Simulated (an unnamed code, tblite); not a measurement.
## Band gap of rutile MgF2: levels of theory against measurement

Reference value: 12.4 eV (measured, temperature not stated, no zero-point or thermal correction; as tabulated in Aguado et al. (1999), arXiv:cond-mat/9901145).

Task: What do GFN2-xTB, LDA, PBE, PBEsol-D3(BJ), r²SCAN, B3LYP (VWN-RPA form), r²SCAN0, Hartree–Fock, G0W0@HSE06 give, and how far is each from the reference?

Result: 
| level (code) | value (eV) | cell (Å³/atom) | difference (eV) |
|---|---|---|---|
| GFN2-xTB (tblite) | 6.09 | 7.62 | -6.31 |
| LDA (unnamed code) | 6.80 (direct) | 10.86 | -5.60 |
| PBE (unnamed code) | 7.15 (direct) | 10.86 | -5.25 |
| PBEsol-D3(BJ) (unnamed code) | 7.01 (direct) | 10.79 | -5.39 |
| r²SCAN (unnamed code) | 8.06 (direct) | 10.86 | -4.34 |
| B3LYP (VWN-RPA form) (unnamed code) | 9.70 (direct) | 10.86 | -2.70 |
| r²SCAN0 (unnamed code) | 10.80 (direct) | 10.86 | -1.60 |
| Hartree–Fock (unnamed code) | 19.84 (direct) | 10.86 | +7.44 |
| G0W0@HSE06 (unnamed code) | 12.99 (direct) | 10.86 | +0.59 |

Leaving aside GFN2-xTB (doubt noted below): Once the reference is moved by up to 0.87 eV (a margin picked here for doubts on the reference and the settings, and for temperature and zero-point motion) and values within 0.03 eV count as equal, the nearest can be G0W0@HSE06 (+0.59 eV) or r²SCAN0 (-1.60 eV). Farthest off among them: Hartree–Fock (+7.44 eV).

Semilocal Kohn–Sham gaps run low as a rule, and all computed gaps are for a static lattice, while measured ones hold electron–phonon shifts unless said otherwise.  GFN2-xTB: the gap is read on the k mesh or supercell of the run alone and can be too large. GFN2-xTB: the cell moved over 20 % in volume from its start. GFN2-xTB: the method was fitted mainly to molecules. G0W0@HSE06: GW on a hybrid start was not checked against another program. Values are at the measured cell (atoms relaxed with PBEsol); GFN2-xTB at the level's own equilibrium cell; PBEsol-D3(BJ) at the level's own relaxed cell. Cutoffs and k meshes differ between the levels. The unnamed code's density-functional and Hartree–Fock values are scalar-relativistic unless marked +SOC, with PAW data made under PBE.

Differences are worked out from the printed values.

The unnamed code is an electronic-structure program.
